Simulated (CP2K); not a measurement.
# C6H6 (fulvene) at GFN2-xTB

Aim: the vertical ionisation energy of C6H6 (fulvene) at GFN2-xTB, from 2 runs. 

The results are computed with CP2K 2026.2.

**What was measured.**

NIST CCCBDB quotes, for the gas: dipole moment 0.42 D.

The runs below try to reproduce these values; the comparison stands at the end.

## 1. The molecule

C6H6: 12 atoms, total charge 0, spin state singlet. SMILES: `C=C1C=CC=C1`. The shape is that of a PBE0-D4/def2-TZVP optimisation.

Bond lengths: C1–C2 1.336 Å, C2–C3 1.465 Å, C3–C4 1.346 Å, C4–C5 1.466 Å, C2–C6 1.465 Å, C5–C6 1.346 Å, C1–H7 1.084 Å, C1–H8 1.084 Å, C3–H9 1.081 Å, C4–H10 1.082 Å, C5–H11 1.082 Å, C6–H12 1.081 Å. Some angles: C1–C2–C3 126.8°, C1–C2–C6 126.8°, C3–C2–C6 106.3°, C2–C3–C4 107.8°, C3–C4–C5 109.0°, C4–C5–C6 109.0°, C2–C6–C5 107.8°, C2–C1–H7 121.3°, C2–C1–H8 121.3°, C2–C3–H9 124.6°.

## 2. The energy at GFN2-xTB

molecule.xyz

```xyz
12

C     -0.818100    -1.597600     0.906600
C     -0.269900    -0.537800     0.305500
C      0.652900     0.430400     0.902600
C      0.964800     1.337500    -0.041700
C      0.261500     0.997400    -1.282700
C     -0.471600    -0.113400    -1.081700
H     -1.493400    -2.259800     0.376500
H     -0.605400    -1.830200     1.944100
H      1.002400     0.394600     1.924400
H      1.624900     2.186300     0.076600
H      0.333200     1.561600    -2.202900
H     -1.104400    -0.624200    -1.793300
```

qs.inp

```
&GLOBAL
  PROJECT_NAME qs
  RUN_TYPE ENERGY
  PRINT_LEVEL MEDIUM
&END GLOBAL

&FORCE_EVAL
  METHOD QUICKSTEP
  &DFT
    CHARGE 0
    MULTIPLICITY 1
    &QS
      METHOD XTB
      EPS_DEFAULT 1.0E-10
      &XTB
        GFN_TYPE TBLITE
        &TBLITE
          METHOD GFN2
        &END TBLITE
        CHECK_ATOMIC_CHARGES F
      &END XTB
    &END QS
    &POISSON
      PERIODIC NONE
      POISSON_SOLVER ANALYTIC
    &END POISSON
    &SCF
      SCF_GUESS ATOMIC
      EPS_SCF 1.0E-07
      MAX_SCF 150
      ADDED_MOS 4
      &DIAGONALIZATION
        ALGORITHM STANDARD
      &END DIAGONALIZATION
      &MIXING
        METHOD DIRECT_P_MIXING
        ALPHA 0.4
      &END MIXING
      &SMEAR ON
        METHOD FERMI_DIRAC
        ELECTRONIC_TEMPERATURE [K] 300
      &END SMEAR
    &END SCF
    &PRINT
      &MOMENTS
        PERIODIC F
        REFERENCE COM
        MAX_MOMENT 1
      &END MOMENTS
      &MO ON
        ENERGIES T
        OCCUPATION_NUMBERS T
        NDIGITS 6
        &EACH
          QS_SCF 0
        &END EACH
        ADD_LAST NUMERIC
      &END MO
      &HIRSHFELD OFF
      &END HIRSHFELD
    &END PRINT
  &END DFT
  &SUBSYS
    &CELL
      ABC [angstrom] 13.1 14.4 14.1
      PERIODIC NONE
    &END CELL
    &TOPOLOGY
      COORD_FILE_NAME molecule.xyz
      COORD_FILE_FORMAT XYZ
      &CENTER_COORDINATES
      &END CENTER_COORDINATES
    &END TOPOLOGY
  &END SUBSYS
&END FORCE_EVAL
```

Launch:

```sh
OMP_NUM_THREADS=1 cp2k.psmp -i qs.inp -o qs.out
```

What it wrote, cut to the lines that bear on the results:

```text
CP2K| version string:                                       CP2K version 2026.2
[...]
 GLOBAL| Method name                                                        CP2K
[...]
 GLOBAL| Run type                                                         ENERGY
[...]
  *** SCF run converged in    15 steps ***
[...]
 ENERGY| Total FORCE_EVAL ( QS ) energy [hartree]            -15.827845917182646
[...]
```

It took 0.28 s on 1 thread of Arm Neoverse V1, shared host.

## 3. The doublet cation

molecule.xyz is that of step 2.

job.inp

```
&FORCE_EVAL
  METHOD QS
  &DFT
    CHARGE 1
    MULTIPLICITY 2
    UKS T
    &QS
      METHOD XTB
      EPS_DEFAULT 1.0E-10
      &XTB
        GFN_TYPE TBLITE
        &TBLITE
          METHOD GFN2
        &END TBLITE
        CHECK_ATOMIC_CHARGES F
      &END XTB
    &END QS
    &POISSON
      PERIODIC NONE
      POISSON_SOLVER ANALYTIC
    &END POISSON
    &SCF
      SCF_GUESS ATOMIC
      EPS_SCF 1.0E-07
      MAX_SCF 150
      ADDED_MOS 4
      &DIAGONALIZATION
        ALGORITHM STANDARD
      &END DIAGONALIZATION
      &MIXING
        METHOD DIRECT_P_MIXING
        ALPHA 0.4
      &END MIXING
      &SMEAR ON
        METHOD FERMI_DIRAC
        ELECTRONIC_TEMPERATURE [K] 300
        FIXED_MAGNETIC_MOMENT 1.0
      &END SMEAR
    &END SCF
    &PRINT
      &MOMENTS
        PERIODIC F
        REFERENCE COM
        MAX_MOMENT 1
      &END MOMENTS
      &MO ON
        ENERGIES T
        OCCUPATION_NUMBERS T
        NDIGITS 6
        &EACH
          QS_SCF 0
        &END EACH
        ADD_LAST NUMERIC
      &END MO
      &HIRSHFELD OFF
      &END HIRSHFELD
    &END PRINT
  &END DFT
  &SUBSYS
    &CELL
      ABC 13.1 14.4 14.1
      PERIODIC NONE
    &END CELL
    &TOPOLOGY
      COORD_FILE_NAME molecule.xyz
      COORD_FILE_FORMAT XYZ
      &CENTER_COORDINATES
      &END CENTER_COORDINATES
    &END TOPOLOGY
  &END SUBSYS
&END FORCE_EVAL
&GLOBAL
  PROJECT job
  RUN_TYPE ENERGY
  PRINT_LEVEL MEDIUM
&END GLOBAL
```

Launch:

```sh
OMP_NUM_THREADS=1 cp2k.psmp -i job.inp -o job.out
```

What it wrote, cut to the lines that bear on the results:

```text
CP2K| version string:                                       CP2K version 2026.2
[...]
 GLOBAL| Method name                                                        CP2K
[...]
 GLOBAL| Run type                                                         ENERGY
[...]
  *** SCF run converged in    22 steps ***
[...]
 ENERGY| Total FORCE_EVAL ( QS ) energy [hartree]            -15.331525692643858
[...]
```

Wall time 0.34 s (1 thread of Arm Neoverse V1, shared host).

## 4. What came out

At GFN2-xTB:

```
                                               quantity         value
                             singlet C6H6: total energy  -15.82785 Eh
singlet C6H6: dipole moment (from atomic charges alone)        0.68 D
                              singlet C6H6: HOMO energy     -10.15 eV
                              singlet C6H6: LUMO energy      -7.79 eV
                            singlet C6H6: HOMO–LUMO gap       2.35 eV
                           doublet cation: total energy  -15.33153 Eh
     doublet cation: HOMO energy (highest over α and β)     -17.29 eV
      doublet cation: LUMO energy (lowest over α and β)     -16.88 eV
     vertical ionisation energy (to the doublet cation)     13.506 eV
```

In words: The vertical ionisation energy comes to 13.51 eV (311 kcal/mol). xTB total energies overstate such differences by several eV unless an empirical shift is taken off; none is applied here. Mulliken charges (singlet C6H6) run from -0.07 on C1 to +0.05 on H7. Experiment gives 0.42 D for the dipole moment (NIST CCCBDB), so the computed value is 0.26 D (62 %) too high.
